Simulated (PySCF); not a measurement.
PySCF input (TPSSh/def2-TZVPD):

```python
from pyscf import gto, scf, dft

mol = gto.M(
    atom='''
    S     0.00303761   -0.00614235    0.36569188
    O     0.01672100    1.24449272   -0.34505602
    O    -0.02279623   -1.23220801   -0.38632774
    ''',
    basis='def2-tzvpd',
    charge=0,
    spin=0,
    verbose=4,
)

mf = dft.RKS(mol, xc='tpssh').density_fit(auxbasis='def2-universal-jkfit')
mf.grids.level = 3
mf.conv_tol = 1e-9
mf.max_cycle = 100
mf.max_memory = 1500
mf.kernel()
if not mf.converged:
    mf = mf.newton()
    mf.kernel(mf.make_rdm1())
mf.analyze()
```

Output:

```
PySCF version 2.14.0

[INPUT] verbose = 4
[INPUT] num. atoms = 3
[INPUT] num. electrons = 32
[INPUT] charge = 0
[INPUT] spin (= nelec alpha-beta = 2S) = 0
[INPUT] symmetry False subgroup None
[INPUT] Mole.unit = angstrom
[INPUT] Symbol           X                Y                Z      unit          X                Y                Z       unit  Magmom
[INPUT]  1 S      0.003037610000  -0.006142350000   0.365691880000 AA    0.005740250973  -0.011607359261   0.691057499177 Bohr   0.0
[INPUT]  2 O      0.016721000000   1.244492720000  -0.345056020000 AA    0.031598110529   2.351750404815  -0.652061375432 Bohr   0.0
[INPUT]  3 O     -0.022796230000  -1.232208010000  -0.386327740000 AA   -0.043078631373  -2.328535667395  -0.730053622922 Bohr   0.0

nuclear repulsion = 107.84124506963
number of shells = 44
number of NR pGTOs = 182
number of NR cGTOs = 126
basis = def2-tzvpd
ecp = {}

******** <class 'pyscf.df.df_jk.DFRKS'> ********
method = DFRKS
initial guess = minao
damping factor = 0
level_shift factor = 0
DIIS = <class 'pyscf.scf.diis.CDIIS'>
diis_start_cycle = 1
diis_space = 8
diis_damp = 0
SCF conv_tol = 1e-09
SCF conv_tol_grad = None
SCF max_cycles = 100
direct_scf = False
XC library pyscf.dft.libxc version 7.1.2
    S. Lehtola, C. Steigemann, M. J. T. Oliveira, and M. A. L. Marques,  SoftwareX 7, 1–5 (2018)
XC functionals = tpssh
    V. N. Staroverov, G. E. Scuseria, J. Tao, and J. P. Perdew,  J. Chem. Phys. 119, 12129 (2003)
radial grids:
    Treutler-Ahlrichs [JCP 102, 346 (1995); DOI:10.1063/1.469408] (M4) radial grids

becke partition: Becke, JCP 88, 2547 (1988); DOI:10.1063/1.454033
pruning grids: <function nwchem_prune>
grids dens level: 3
symmetrized grids: False
atomic radii adjust function: <function treutler_atomic_radii_adjust>
small_rho_cutoff = 0
Set gradient conv threshold to 3.16228e-05
Initial guess from minao.
tot grids = 47048
******** <class 'pyscf.df.df.DF'> ********
auxbasis = def2-universal-jkfit
init E= -549.360797929863
  HOMO = -0.350597108307895  LUMO = -0.174101818191787  gap/eV = 4.80268
cycle= 1 E= -548.514057129806  delta_E= 0.847  |g|= 1.08  |ddm|= 1.71
  HOMO = -0.207912319131585  LUMO = -0.10480452169633  gap/eV = 2.80571
cycle= 2 E= -547.552868364595  delta_E= 0.961  |g|= 2.46  |ddm|= 1.77
  HOMO = -0.315497336143011  LUMO = -0.144041841916014  gap/eV = 4.66554
cycle= 3 E= -548.723751681855  delta_E= -1.17  |g|= 0.0719  |ddm|= 1.28
  HOMO = -0.326921677949648  LUMO = -0.153473266711153  gap/eV = 4.71977
cycle= 4 E= -548.724709000803  delta_E= -0.000957  |g|= 0.0395  |ddm|= 0.102
  HOMO = -0.322844396011332  LUMO = -0.148821652192844  gap/eV = 4.73540
cycle= 5 E= -548.72506552135  delta_E= -0.000357  |g|= 0.0053  |ddm|= 0.0257
  HOMO = -0.322977398509204  LUMO = -0.148787956783089  gap/eV = 4.73994
cycle= 6 E= -548.725071205419  delta_E= -5.68e-06  |g|= 0.000399  |ddm|= 0.00287
  HOMO = -0.323005819969275  LUMO = -0.148789948521703  gap/eV = 4.74066
cycle= 7 E= -548.725071161851  delta_E= 4.36e-08  |g|= 0.000601  |ddm|= 0.000496
  HOMO = -0.323009447882644  LUMO = -0.148793266624224  gap/eV = 4.74066
cycle= 8 E= -548.72507123169  delta_E= -6.98e-08  |g|= 7.65e-05  |ddm|= 0.000321
  HOMO = -0.323014358274825  LUMO = -0.148799121705494  gap/eV = 4.74064
cycle= 9 E= -548.725071232812  delta_E= -1.12e-09  |g|= 1.47e-05  |ddm|= 5.24e-05
  HOMO = -0.3230115829255  LUMO = -0.148796649446645  gap/eV = 4.74063
cycle= 10 E= -548.725071232855  delta_E= -4.27e-11  |g|= 1.93e-06  |ddm|= 1.32e-05
  HOMO = -0.323012110858478  LUMO = -0.14879709295743  gap/eV = 4.74063
Extra cycle  E= -548.725071232857  delta_E= -2.05e-12  |g|= 1.34e-06  |ddm|= 2.64e-06
converged SCF energy = -548.725071232857
**** SCF Summaries ****
Total Energy =                        -548.725071232856635
Nuclear Repulsion Energy =             107.841245069630105
One-electron Energy =                 -970.087016845321614
Two-electron Energy =                  313.520700542834845
Two-electron Coulomb Energy =          356.425795233763267
DFT Exchange-Correlation Energy =      -42.905094690928415
HOMO-LUMO gap [eV] =                     4.740632102586627
**** MO energy ****
MO #1   energy= -88.8917212838481  occ= 2
MO #2   energy= -19.1166979698954  occ= 2
MO #3   energy= -19.1166881729197  occ= 2
MO #4   energy= -8.02004051444761  occ= 2
MO #5   energy= -5.97053077539347  occ= 2
MO #6   energy= -5.9684778384718   occ= 2
MO #7   energy= -5.9639775227014   occ= 2
MO #8   energy= -1.12461003052178  occ= 2
MO #9   energy= -1.0348761961655   occ= 2
MO #10  energy= -0.622712322635451 occ= 2
MO #11  energy= -0.482389444675109 occ= 2
MO #12  energy= -0.478336605351465 occ= 2
MO #13  energy= -0.477605850783956 occ= 2
MO #14  energy= -0.367593120181481 occ= 2
MO #15  energy= -0.349013973226069 occ= 2
MO #16  energy= -0.323012110858478 occ= 2
MO #17  energy= -0.14879709295743  occ= 0
MO #18  energy= -0.00340125623930634 occ= 0
MO #19  energy= 0.0169481791469962 occ= 0
MO #20  energy= 0.017452671330143  occ= 0
MO #21  energy= 0.031720803050344  occ= 0
MO #22  energy= 0.0568390351098126 occ= 0
MO #23  energy= 0.0778254237735108 occ= 0
MO #24  energy= 0.100171830177751  occ= 0
MO #25  energy= 0.102238298374759  occ= 0
MO #26  energy= 0.106691028421409  occ= 0
MO #27  energy= 0.122699823640098  occ= 0
MO #28  energy= 0.124374260318841  occ= 0
MO #29  energy= 0.159688471072631  occ= 0
MO #30  energy= 0.161714441265623  occ= 0
MO #31  energy= 0.192441987543674  occ= 0
MO #32  energy= 0.22529559973642   occ= 0
MO #33  energy= 0.228898901908388  occ= 0
MO #34  energy= 0.231495435823229  occ= 0
MO #35  energy= 0.277569823134059  occ= 0
MO #36  energy= 0.284728861494345  occ= 0
MO #37  energy= 0.350280691538871  occ= 0
MO #38  energy= 0.351806780960549  occ= 0
MO #39  energy= 0.389249380307827  occ= 0
MO #40  energy= 0.390258293095525  occ= 0
MO #41  energy= 0.391234153685236  occ= 0
MO #42  energy= 0.407561635544752  occ= 0
MO #43  energy= 0.440273825679238  occ= 0
MO #44  energy= 0.448032867576279  occ= 0
MO #45  energy= 0.454797676915713  occ= 0
MO #46  energy= 0.483766219351121  occ= 0
MO #47  energy= 0.504790305569267  occ= 0
MO #48  energy= 0.53201117313857   occ= 0
MO #49  energy= 0.53556985846161   occ= 0
MO #50  energy= 0.563417009597028  occ= 0
MO #51  energy= 0.584908888932468  occ= 0
MO #52  energy= 0.654000662129171  occ= 0
MO #53  energy= 0.718008643444293  occ= 0
MO #54  energy= 0.778555133706654  occ= 0
MO #55  energy= 0.783762236845766  occ= 0
MO #56  energy= 0.793310811908428  occ= 0
MO #57  energy= 0.80861462631972   occ= 0
MO #58  energy= 0.844891798922323  occ= 0
MO #59  energy= 0.870238135056095  occ= 0
MO #60  energy= 0.884207482423779  occ= 0
MO #61  energy= 0.927598896202518  occ= 0
MO #62  energy= 0.98555166869089   occ= 0
MO #63  energy= 0.986257931706959  occ= 0
MO #64  energy= 1.41230737441265   occ= 0
MO #65  energy= 1.42363003062299   occ= 0
MO #66  energy= 1.46394320284199   occ= 0
MO #67  energy= 1.49486440831393   occ= 0
MO #68  energy= 1.49721323999017   occ= 0
MO #69  energy= 1.50697687839112   occ= 0
MO #70  energy= 1.58486021649583   occ= 0
MO #71  energy= 1.65525624861533   occ= 0
MO #72  energy= 1.69212489264296   occ= 0
MO #73  energy= 1.70122498502445   occ= 0
MO #74  energy= 1.71094686532143   occ= 0
MO #75  energy= 1.758152409797     occ= 0
MO #76  energy= 1.80234391290597   occ= 0
MO #77  energy= 1.81972323365718   occ= 0
MO #78  energy= 1.92360082237914   occ= 0
MO #79  energy= 2.0033216707679    occ= 0
MO #80  energy= 2.01293013647265   occ= 0
MO #81  energy= 2.19850591100121   occ= 0
MO #82  energy= 2.29589800508349   occ= 0
MO #83  energy= 2.31251446889106   occ= 0
MO #84  energy= 2.31594364066618   occ= 0
MO #85  energy= 2.32254020145163   occ= 0
MO #86  energy= 2.44523306100091   occ= 0
MO #87  energy= 2.52967662630684   occ= 0
MO #88  energy= 2.59281473348446   occ= 0
MO #89  energy= 2.85820602342687   occ= 0
MO #90  energy= 2.89276798416159   occ= 0
MO #91  energy= 2.9124375871347    occ= 0
MO #92  energy= 3.05090504261804   occ= 0
MO #93  energy= 3.08796202420401   occ= 0
MO #94  energy= 3.10826311785431   occ= 0
MO #95  energy= 3.51722243565036   occ= 0
MO #96  energy= 4.01958639114444   occ= 0
MO #97  energy= 5.10300884241159   occ= 0
MO #98  energy= 5.11429304839384   occ= 0
MO #99  energy= 5.11756342947997   occ= 0
MO #100 energy= 5.11915336192872   occ= 0
MO #101 energy= 5.12602438675907   occ= 0
MO #102 energy= 5.19628789785649   occ= 0
MO #103 energy= 5.22815790584511   occ= 0
MO #104 energy= 5.26602020245483   occ= 0
MO #105 energy= 5.33378369949513   occ= 0
MO #106 energy= 5.46124875753772   occ= 0
MO #107 energy= 5.47559244552224   occ= 0
MO #108 energy= 5.58913003369833   occ= 0
MO #109 energy= 5.61770201190278   occ= 0
MO #110 energy= 5.73988229172993   occ= 0
MO #111 energy= 6.33839662870168   occ= 0
MO #112 energy= 6.35547809418926   occ= 0
MO #113 energy= 6.37237163924588   occ= 0
MO #114 energy= 6.39025607815371   occ= 0
MO #115 energy= 6.62150707600396   occ= 0
MO #116 energy= 6.62250738225348   occ= 0
MO #117 energy= 6.70687217933671   occ= 0
MO #118 energy= 6.73904984142658   occ= 0
MO #119 energy= 6.92862391131312   occ= 0
MO #120 energy= 7.04612941551683   occ= 0
MO #121 energy= 8.77153326079601   occ= 0
MO #122 energy= 9.22002627525104   occ= 0
MO #123 energy= 9.77698286954811   occ= 0
MO #124 energy= 21.4620714719572   occ= 0
MO #125 energy= 43.6244293899817   occ= 0
MO #126 energy= 43.782022347125    occ= 0
 ** Mulliken pop on meta-lowdin orthogonal AOs  **
 ** Mulliken pop  **
pop of  0 S 1s            1.99999
pop of  0 S 2s            1.99976
pop of  0 S 3s            1.63000
pop of  0 S 4s            0.03126
pop of  0 S 5s            0.00054
pop of  0 S 6s            0.00050
pop of  0 S 2px           1.99984
pop of  0 S 2py           1.99986
pop of  0 S 2pz           1.99989
pop of  0 S 3px           0.94760
pop of  0 S 3py           0.71393
pop of  0 S 3pz           1.14845
pop of  0 S 4px           0.01213
pop of  0 S 4py           0.01828
pop of  0 S 4pz           0.01317
pop of  0 S 5px           0.00014
pop of  0 S 5py           0.00837
pop of  0 S 5pz           0.00135
pop of  0 S 6px           0.00006
pop of  0 S 6py           0.00026
pop of  0 S 6pz           0.00024
pop of  0 S 7px           0.00005
pop of  0 S 7py           0.00004
pop of  0 S 7pz           0.00005
pop of  0 S 3dxy          0.04626
pop of  0 S 3dyz          0.02348
pop of  0 S 3dz^2         0.02822
pop of  0 S 3dxz          0.00787
pop of  0 S 3dx2-y2       0.03460
pop of  0 S 4dxy          0.00206
pop of  0 S 4dyz          0.00325
pop of  0 S 4dz^2         0.00169
pop of  0 S 4dxz          0.00032
pop of  0 S 4dx2-y2       0.00229
pop of  0 S 5dxy          0.00002
pop of  0 S 5dyz          0.00258
pop of  0 S 5dz^2         0.00028
pop of  0 S 5dxz          0.00002
pop of  0 S 5dx2-y2       0.00127
pop of  0 S 4f-3          0.00150
pop of  0 S 4f-2          0.00033
pop of  0 S 4f-1          0.00113
pop of  0 S 4f+0          0.00039
pop of  0 S 4f+1          0.00000
pop of  0 S 4f+2          0.00140
pop of  0 S 4f+3          0.00078
pop of  1 O 1s            1.99997
pop of  1 O 2s            1.79826
pop of  1 O 3s            0.00862
pop of  1 O 4s            0.00565
pop of  1 O 5s            0.00215
pop of  1 O 6s            0.00069
pop of  1 O 2px           1.47418
pop of  1 O 2py           1.56041
pop of  1 O 2pz           1.74229
pop of  1 O 3px           0.00428
pop of  1 O 3py           0.00426
pop of  1 O 3pz           0.00443
pop of  1 O 4px           0.00166
pop of  1 O 4py           0.00278
pop of  1 O 4pz           0.00299
pop of  1 O 5px           0.00042
pop of  1 O 5py           0.00170
pop of  1 O 5pz           0.00094
pop of  1 O 3dxy          0.00568
pop of  1 O 3dyz          0.01103
pop of  1 O 3dz^2         0.00502
pop of  1 O 3dxz          0.00249
pop of  1 O 3dx2-y2       0.00738
pop of  1 O 4dxy          0.00047
pop of  1 O 4dyz          0.00157
pop of  1 O 4dz^2         0.00097
pop of  1 O 4dxz          0.00075
pop of  1 O 4dx2-y2       0.00111
pop of  1 O 5dxy          0.00053
pop of  1 O 5dyz          0.00088
pop of  1 O 5dz^2         0.00039
pop of  1 O 5dxz          0.00021
pop of  1 O 5dx2-y2       0.00047
pop of  1 O 4f-3          0.00034
pop of  1 O 4f-2          0.00033
pop of  1 O 4f-1          0.00060
pop of  1 O 4f+0          0.00031
pop of  1 O 4f+1          0.00001
pop of  1 O 4f+2          0.00076
pop of  1 O 4f+3          0.00028
pop of  2 O 1s            1.99997
pop of  2 O 2s            1.79826
pop of  2 O 3s            0.00862
pop of  2 O 4s            0.00565
pop of  2 O 5s            0.00215
pop of  2 O 6s            0.00069
pop of  2 O 2px           1.47412
pop of  2 O 2py           1.56745
pop of  2 O 2pz           1.73531
pop of  2 O 3px           0.00428
pop of  2 O 3py           0.00446
pop of  2 O 3pz           0.00424
pop of  2 O 4px           0.00166
pop of  2 O 4py           0.00269
pop of  2 O 4pz           0.00308
pop of  2 O 5px           0.00043
pop of  2 O 5py           0.00165
pop of  2 O 5pz           0.00099
pop of  2 O 3dxy          0.00544
pop of  2 O 3dyz          0.01121
pop of  2 O 3dz^2         0.00522
pop of  2 O 3dxz          0.00274
pop of  2 O 3dx2-y2       0.00699
pop of  2 O 4dxy          0.00044
pop of  2 O 4dyz          0.00158
pop of  2 O 4dz^2         0.00101
pop of  2 O 4dxz          0.00078
pop of  2 O 4dx2-y2       0.00106
pop of  2 O 5dxy          0.00052
pop of  2 O 5dyz          0.00084
pop of  2 O 5dz^2         0.00043
pop of  2 O 5dxz          0.00022
pop of  2 O 5dx2-y2       0.00046
pop of  2 O 4f-3          0.00031
pop of  2 O 4f-2          0.00036
pop of  2 O 4f-1          0.00064
pop of  2 O 4f+0          0.00030
pop of  2 O 4f+1          0.00001
pop of  2 O 4f+2          0.00076
pop of  2 O 4f+3          0.00026
 ** Mulliken atomic charges  **
charge of    0S =      1.31448
charge of    1O =     -0.65724
charge of    2O =     -0.65724
Dipole moment(X, Y, Z, Debye):  0.01313, -0.02655,  1.58098
```
